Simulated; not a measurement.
# PH₃+ (doublet): from Hartree-Fock to the top rungs at distance P1–H2 = 1.747 Å, cc-pVDZ, part 2 of 2

Gaussian basis; cc-pVDZ, core rule «outside noble gas», up to 5 orbitals frozen. The steps go on from the part before.

## 10. CCSDTQ on UHF

Input file in.yaml:

```yaml
crystal:
  periodic: [false, false, false]
  atoms:
    - {symbol: P, position_ang: [-0.009704, -0.000150, -0.035641]}
    - {symbol: H, position_ang: [1.674267, 0.017947, 0.429035]}
    - {symbol: H, position_ang: [-0.700192, 1.166680, 0.331478]}
    - {symbol: H, position_ang: [-0.675868, -1.180022, 0.334723]}
basis:
  gaussian: {orbitals: cc-pVDZ}
total_charge: 1
magnetization: {spin_polarized: true, initial_magnetization: 1}
correlation: {method: ccsdtq, electrons: outside_noble_gas}
```

On the command line:

```
> dft run in.yaml --threads 2 --pin off --events-out ev --progress --plain --max-ram 16896MiB --backend cuda --devices 0, --max-vram 18GiB
```

Standard output:

```text
Functional definition: HF
  name "HF"
  cite "Fock, Z. Phys. 61, 126 (1930) doi:10.1007/BF01340294"
  parent pbe
  exchange = exact_x
  correlation = 0
601 factors; integrals over basis functions are off by at most 1.6e-7 eV
mean field evaluation 1: about -9308.9335 eV, gradient 7.3e0 eV
mean field evaluation 2: about -9308.9522 eV, gradient 7.3e0 eV
mean field evaluation 4: about -9309.5638 eV, gradient 7.1e-1 eV
mean field evaluation 8: about -9309.5744 eV, gradient 7.4e-3 eV
mean field evaluation 16: about -9309.5492 eV, gradient 2.5e-1 eV
mean field -9309.57437550 eV, -342.1205480436 hartree, gradient 2.9e-6 eV, S^2 0.757758; 0 other end points of the search recorded, 0 dependent functions left out
5 core orbitals not correlated: weight in the atoms' cores, before any rotation towards them, 1.000 or more for the frozen orbitals, at most 0.000 for the correlated occupied ones
reference -9309.57437550 eV, -342.1205480436 hartree; 4, 3 occupied and 24, 25 virtual orbitals, 601 factors
second order -2.91871180 eV of doubles, -0.00000000 eV of singles
cycle   1  -3.46222724 eV  change   -5.4e-1 eV  update   6.0e-2
cycle   2  -3.77941631 eV  change   -3.2e-1 eV  update   2.7e-2
cycle   3  -3.79182296 eV  change   -1.2e-2 eV  update   7.8e-3
cycle   4  -3.80049830 eV  change   -8.7e-3 eV  update   3.7e-3
cycle   5  -3.80144335 eV  change   -9.5e-4 eV  update   1.6e-3
cycle   6  -3.80108101 eV  change    3.6e-4 eV  update   7.7e-4
cycle   7  -3.80128146 eV  change   -2.0e-4 eV  update   4.1e-4
cycle   8  -3.80151686 eV  change   -2.4e-4 eV  update   1.7e-4
cycle   9  -3.80138817 eV  change    1.3e-4 eV  update   8.5e-5
cycle  10  -3.80137602 eV  change    1.2e-5 eV  update   4.1e-5
cycle  11  -3.80138019 eV  change   -4.2e-6 eV  update   2.2e-5
cycle  12  -3.80139033 eV  change   -1.0e-5 eV  update   1.1e-5
cycle  13  -3.80138818 eV  change    2.2e-6 eV  update   5.6e-6
cycle  14  -3.80138393 eV  change    4.3e-6 eV  update   2.8e-6
cycle  15  -3.80138281 eV  change    1.1e-6 eV  update   1.1e-6
cycle  16  -3.80138311 eV  change   -3.0e-7 eV  update   5.6e-7
Total energy: -9313.37575861 eV, -342.2602462961 hartree
```

Wall time 9 s (1 × H100 (card shared with other runs) with 2 threads of AMD EPYC 7R13, shared host); peak host memory 0.85 GiB.

From the report: ⟨S²⟩ of the determinant 0.758 (pure doublet: 0.75); correlation -3.8014 eV; T1 0.012; largest double amplitude 0.09.

## 11. CASSCF and MRCISD+Q, 3 electrons in 3 orbitals

Changes to in.yaml since step 10:

```diff
@@ -10,3 +10,3 @@
 total_charge: 1
-magnetization: {spin_polarized: true, initial_magnetization: 1}
-correlation: {method: ccsdtq, electrons: outside_noble_gas}
+magnetization: {spin_polarized: false, initial_magnetization: 1}
+correlation: {method: fic_mrcisd_q, electrons: outside_noble_gas, active_space: {window: {electrons: 3, orbitals: 3}}}
```

On the command line:

```
> dft run in.yaml --threads 1 --pin off --events-out ev --progress --plain --max-ram 2816MiB --backend cpu
```

Standard output:

```text
Functional definition: HF
  name "HF"
  cite "Fock, Z. Phys. 61, 126 (1930) doi:10.1007/BF01340294"
  parent pbe
  exchange = exact_x
  correlation = 0
324 factors; integrals over basis functions are off by at most 1.6e-3 eV
mean field evaluation 1: about -9308.9299 eV, gradient 9.1e0 eV
mean field evaluation 2: about -9308.9472 eV, gradient 9.1e0 eV
mean field evaluation 4: about -9309.5009 eV, gradient 7.0e-1 eV
mean field evaluation 8: about -9309.5073 eV, gradient 1.3e-3 eV
mean field -9309.50729370 eV, -342.1180828330 hartree, gradient 8.2e-6 eV, S^2 0.750000; 0 other end points of the search recorded, 0 dependent functions left out
reference -9309.50729370 eV, -342.1180828330 hartree; 9, 8 occupied and 24, 25 virtual orbitals, 324 factors
state -9310.14135441 eV, -342.1413841342 hartree
contracted CI cycle   1: correlation 0.00000000 eV, 0.0000000000 hartree, residual 1.33e1 eV
contracted CI cycle   2: correlation -2.94633168 eV, -0.1082756920 hartree, residual 2.19e0 eV
contracted CI cycle   3: correlation -3.04189349 eV, -0.1117875241 hartree, residual 5.68e-1 eV
contracted CI cycle   4: correlation -3.04809219 eV, -0.1120153219 hartree, residual 1.46e-1 eV
contracted CI cycle   5: correlation -3.04848315 eV, -0.1120296893 hartree, residual 4.35e-2 eV
contracted CI cycle   6: correlation -3.04852033 eV, -0.1120310559 hartree, residual 1.45e-2 eV
contracted CI cycle   7: correlation -3.04852457 eV, -0.1120312114 hartree, residual 4.99e-3 eV
contracted CI cycle   8: correlation -3.04852506 eV, -0.1120312295 hartree, residual 1.66e-3 eV
contracted CI cycle   9: correlation -3.04852511 eV, -0.1120312315 hartree, residual 4.87e-4 eV
state -9310.14135441 eV, -342.1413841342 hartree; corrected -9313.37921831 eV, -342.2603734376 hartree
Total energy: -9313.37921831 eV, -342.2603734376 hartree
```

It took 0.36 s on 1 thread of AMD EPYC 7R13, shared host.

From the report: 9 determinants; active occupations 1.95, 1.00, 0.05.

## 12. CASSCF and NEVPT2, 3 electrons in 3 orbitals

Changes to in.yaml since step 11:

```diff
@@ -11,2 +11,2 @@
 magnetization: {spin_polarized: false, initial_magnetization: 1}
-correlation: {method: fic_mrcisd_q, electrons: outside_noble_gas, active_space: {window: {electrons: 3, orbitals: 3}}}
+correlation: {method: sc_nevpt2, electrons: outside_noble_gas, active_space: {window: {electrons: 3, orbitals: 3}}}
```

Launched as before.

Standard output:

```text
Functional definition: HF
  name "HF"
  cite "Fock, Z. Phys. 61, 126 (1930) doi:10.1007/BF01340294"
  parent pbe
  exchange = exact_x
  correlation = 0
324 factors; integrals over basis functions are off by at most 1.6e-3 eV
mean field evaluation 1: about -9308.9299 eV, gradient 9.1e0 eV
mean field evaluation 2: about -9308.9472 eV, gradient 9.1e0 eV
mean field evaluation 4: about -9309.5009 eV, gradient 7.0e-1 eV
mean field evaluation 8: about -9309.5073 eV, gradient 1.3e-3 eV
mean field -9309.50729370 eV, -342.1180828330 hartree, gradient 8.2e-6 eV, S^2 0.750000; 0 other end points of the search recorded, 0 dependent functions left out
reference -9309.50729370 eV, -342.1180828330 hartree; 9, 8 occupied and 24, 25 virtual orbitals, 324 factors
state -9310.14135441 eV, -342.1413841342 hartree
state -9310.14135441 eV, -342.1413841342 hartree; corrected -9312.60773459 eV, -342.2320219339 hartree
Total energy: -9312.60773459 eV, -342.2320219339 hartree
```

Wall time 0.27 s (1 thread of AMD EPYC 7R13, shared host).

From the report: 9 determinants; active occupations 1.95, 1.00, 0.05.

## 13. CASSCF and MRCISD+Q, 7 electrons in 7 orbitals

Changes to in.yaml since step 12:

```diff
@@ -11,2 +11,2 @@
 magnetization: {spin_polarized: false, initial_magnetization: 1}
-correlation: {method: sc_nevpt2, electrons: outside_noble_gas, active_space: {window: {electrons: 3, orbitals: 3}}}
+correlation: {method: fic_mrcisd_q, electrons: outside_noble_gas, active_space: {window: {electrons: 7, orbitals: 7}, shells: [{species: H, l: s, shell: 1}, {species: P, l: s, shell: 3}, {species: P, l: p, shell: 3}]}}
```

The command is unchanged.

Standard output:

```text
Functional definition: HF
  name "HF"
  cite "Fock, Z. Phys. 61, 126 (1930) doi:10.1007/BF01340294"
  parent pbe
  exchange = exact_x
  correlation = 0
601 factors; integrals over basis functions are off by at most 1.6e-7 eV
mean field evaluation 1: about -9308.9296 eV, gradient 9.1e0 eV
mean field evaluation 2: about -9308.9472 eV, gradient 9.1e0 eV
mean field evaluation 4: about -9309.5009 eV, gradient 7.0e-1 eV
mean field evaluation 8: about -9309.5073 eV, gradient 1.3e-3 eV
mean field -9309.50730085 eV, -342.1180830956 hartree, gradient 8.6e-6 eV, S^2 0.750000; 0 other end points of the search recorded, 0 dependent functions left out
reference -9309.50730085 eV, -342.1180830956 hartree; 9, 8 occupied and 24, 25 virtual orbitals, 601 factors
state -9311.07434747 eV, -342.1756709966 hartree
contracted CI cycle   1: correlation 0.00000000 eV, 0.0000000000 hartree, residual 1.14e1 eV
contracted CI cycle   2: correlation -2.10745162 eV, -0.0774474187 hartree, residual 2.39e0 eV
contracted CI cycle   3: correlation -2.19355202 eV, -0.0806115497 hartree, residual 4.53e-1 eV
contracted CI cycle   4: correlation -2.19658308 eV, -0.0807229393 hartree, residual 9.45e-2 eV
contracted CI cycle   5: correlation -2.19670998 eV, -0.0807276027 hartree, residual 2.00e-2 eV
contracted CI cycle   6: correlation -2.19671579 eV, -0.0807278162 hartree, residual 4.45e-3 eV
contracted CI cycle   7: correlation -2.19671606 eV, -0.0807278263 hartree, residual 9.29e-4 eV
state -9311.07434747 eV, -342.1756709966 hartree; corrected -9313.36292576 eV, -342.2597746977 hartree
Total energy: -9313.36292576 eV, -342.2597746977 hartree
Checks for a lower state left out: starts, orbital_swaps
```

Run time: 1.4 s. Hardware: 1 thread of AMD EPYC 7R13, shared host.

From the report: 625 determinants; active occupations 1.98, 1.97, 1.94, 1.00, 0.06, 0.02, 0.02.

## 14. CASSCF and NEVPT2, 7 electrons in 7 orbitals

Input file in.yaml:

```yaml
crystal:
  periodic: [false, false, false]
  atoms:
    - {symbol: P, position_ang: [-0.009704, -0.000150, -0.035641]}
    - {symbol: H, position_ang: [1.674267, 0.017947, 0.429035]}
    - {symbol: H, position_ang: [-0.700192, 1.166680, 0.331478]}
    - {symbol: H, position_ang: [-0.675868, -1.180022, 0.334723]}
basis:
  gaussian: {orbitals: cc-pVDZ}
total_charge: 1
magnetization: {spin_polarized: false, initial_magnetization: 1}
correlation: {method: sc_nevpt2, electrons: outside_noble_gas, active_space: {window: {electrons: 7, orbitals: 7}, shells: [{species: H, l: s, shell: 1}, {species: P, l: s, shell: 3}, {species: P, l: p, shell: 3}]}}
```

Same command.

Standard output:

```text
Functional definition: HF
  name "HF"
  cite "Fock, Z. Phys. 61, 126 (1930) doi:10.1007/BF01340294"
  parent pbe
  exchange = exact_x
  correlation = 0
601 factors; integrals over basis functions are off by at most 1.6e-7 eV
mean field evaluation 1: about -9308.9296 eV, gradient 9.1e0 eV
mean field evaluation 2: about -9308.9472 eV, gradient 9.1e0 eV
mean field evaluation 4: about -9309.5009 eV, gradient 7.0e-1 eV
mean field evaluation 8: about -9309.5073 eV, gradient 1.3e-3 eV
mean field -9309.50730085 eV, -342.1180830956 hartree, gradient 8.6e-6 eV, S^2 0.750000; 0 other end points of the search recorded, 0 dependent functions left out
reference -9309.50730085 eV, -342.1180830956 hartree; 9, 8 occupied and 24, 25 virtual orbitals, 601 factors
state -9311.07434747 eV, -342.1756709966 hartree
state -9311.07434747 eV, -342.1756709966 hartree; corrected -9312.73964138 eV, -342.2368694192 hartree
Total energy: -9312.73964138 eV, -342.2368694192 hartree
Checks for a lower state left out: starts, orbital_swaps
```

It took 1 s on 1 thread of AMD EPYC 7R13, shared host.

From the report: 625 determinants; active occupations 1.98, 1.97, 1.94, 1.00, 0.06, 0.02, 0.02.

## 15. Full CI

Changes to in.yaml since step 14:

```diff
@@ -11,2 +11,2 @@
 magnetization: {spin_polarized: false, initial_magnetization: 1}
-correlation: {method: sc_nevpt2, electrons: outside_noble_gas, active_space: {window: {electrons: 7, orbitals: 7}, shells: [{species: H, l: s, shell: 1}, {species: P, l: s, shell: 3}, {species: P, l: p, shell: 3}]}}
+correlation: {method: fci, electrons: outside_noble_gas}
```

On the command line:

```
> dft run in.yaml --threads 2 --pin off --events-out ev --progress --plain --max-ram 16896MiB --backend cuda --devices 0, --max-vram 18GiB
```

Standard output:

```text
Functional definition: HF
  name "HF"
  cite "Fock, Z. Phys. 61, 126 (1930) doi:10.1007/BF01340294"
  parent pbe
  exchange = exact_x
  correlation = 0
601 factors; integrals over basis functions are off by at most 1.6e-7 eV
mean field evaluation 1: about -9308.9296 eV, gradient 9.1e0 eV
mean field evaluation 2: about -9308.9472 eV, gradient 9.1e0 eV
mean field evaluation 4: about -9309.5007 eV, gradient 7.0e-1 eV
mean field evaluation 8: about -9309.5073 eV, gradient 1.3e-3 eV
mean field -9309.50730085 eV, -342.1180830956 hartree, gradient 8.6e-6 eV, S^2 0.750000; 0 other end points of the search recorded, 0 dependent functions left out
mean field evaluation 16: about -9309.5722 eV, gradient 2.6e-1 eV
5 core orbitals not correlated: weight in the atoms' cores, before any rotation towards them, 1.000 or more for the frozen orbitals, at most 0.000 for the correlated occupied ones
reference -9309.50730085 eV, -342.1180830956 hartree; 4, 3 occupied and 24, 25 virtual orbitals, 601 factors
state -9313.37551016 eV, -342.2602371659 hartree
Total energy: -9313.37551016 eV, -342.2602371659 hartree
```

Wall time 9 s (1 × H100 (card shared with other runs) with 2 threads of AMD EPYC 7R13, shared host); peak host memory 0.85 GiB.

From the report: 33,540,030 determinants, symmetry A'.

## 16. How many determinants matter

Natural occupations of the FCI state about the gap (report; correlated orbitals 1 to 10): 1.963, 1.949, 1.926, 0.989, 0.054, 0.028, 0.026, 0.011, 0.010, 0.009. The count of effectively unpaired electrons, Σ n²(2 − n)², is 1.05; a single determinant of this spin has 1.

## 17. All levels against the top one

The yardstick is full CI for this spin, exact in this basis with these frozen cores. Rows without a time are mean-field rows or come out of runs for another level: lower rungs of the coupled-cluster runs, CASSCF and MRCISD of the multireference runs, or the Hartree-Fock search. The times of RCCSD(T), UCCSD(T) include forces.

Differences are taken before rounding.

```csv
method,energy from the lowest ROHF (kJ/mol),from FCI (kJ/mol),time
ROHF,0.0,+373.2,
UHF,-6.5,+366.8,
RMP2,-287.6,+85.7,
UMP2,-288.1,+85.1,
CISD,-347.5,+25.7,0.39 s
RCCSD,-362.5,+10.7,
UCCSD,-362.7,+10.5,
RCCSD(T),-370.8,+2.4,0.76 s
UCCSD(T),-370.8,+2.4,0.76 s
BCCD(T),-370.9,+2.4,0.67 s
RCCSDT,-372.9,+0.3,
UCCSDT,-372.9,+0.3,
RCCSDT(Q),-373.2,+0.1,3.3 s
UCCSDT(Q),-373.2,0.0,3 s
RCCSDTQ,-373.2,0.0,11 s (GPU)
UCCSDTQ,-373.3,0.0,9 s (GPU)
CASSCF pair,-61.2,+312.0,
NEVPT2 pair,-299.1,+74.1,0.27 s
MRCISD pair,-355.3,+17.9,
MRCISD+Q pair,-373.6,-0.4,0.36 s
CASSCF valence,-151.2,+222.0,
NEVPT2 valence,-311.9,+61.4,1 s
MRCISD valence,-363.1,+10.1,
MRCISD+Q valence,-372.0,+1.2,1.4 s
FCI,-373.2,0,9 s (GPU)
```

Some runs used a GPU and others CPU threads alone; cost is compared among the CPU runs only.

Among the levels timed on like hardware, those that no quicker one beats, quickest first: NEVPT2 pair (0.27 s, +74.1 kJ/mol); MRCISD+Q pair (0.36 s, -0.4 kJ/mol); UCCSDT(Q) (3 s, 0.0 kJ/mol).

## 18. Outcome

What follows sums up all 2 parts.

```
                         quantity                                                                                                                 value
          FCI from the ROHF energy                                                                                                            -3.8682 eV
                    RMP2 from FCI                                                                                                          +85.7 kJ/mol
                    UMP2 from FCI                                                                                                          +85.1 kJ/mol
                   RCCSD from FCI                                                                                                          +10.7 kJ/mol
                RCCSD(T) from FCI                                                                                                           +2.4 kJ/mol
                UCCSD(T) from FCI                                                                                                           +2.4 kJ/mol
               RCCSDT(Q) from FCI                                                                                                           +0.1 kJ/mol
               UCCSDT(Q) from FCI                                                                                                            0.0 kJ/mol
             NEVPT2 pair from FCI                                                                                                          +74.1 kJ/mol
           MRCISD+Q pair from FCI                                                                                                           -0.4 kJ/mol
          NEVPT2 valence from FCI                                                                                                          +61.4 kJ/mol
levels within 1 kcal/mol (43 meV)  RCCSD(T), UCCSD(T), BCCD(T), RCCSDT, UCCSDT, RCCSDT(Q), UCCSDT(Q), RCCSDTQ, UCCSDTQ, MRCISD+Q pair, MRCISD+Q valence
                    T1 diagnostic                                                                                                                 0.017
   effectively unpaired electrons                                                                                                                  1.05
```

What this shows: RCCSD(T) lands +2.4 kJ/mol from the yardstick (0.6 % of the correlation energy). MRCISD+Q pair falls below full CI: the +Q correction isn't variational, and the cores differ from full CI's. One determinant dominates. Of the multireference levels listed MRCISD+Q pair comes nearest in total energy (-0.4 kJ/mol), which doesn't show that its space is the better one. These misses are within one basis, not against nature; the frozen cores of restricted and unrestricted runs differ, which can shift their rows.

Levels on UHF freeze UHF's core orbitals, full CI those of ROHF, so the U rows can settle a little off it for that reason alone.

With open shells the CI space here admits some higher excitations, so it is larger than plain CISD.

For cost: UCCSDT(Q) gets within 0.0 kJ/mol in 3 s; the quickest level in the cost chart, NEVPT2 pair, takes 0.27 s and misses by 74.1 kJ/mol.
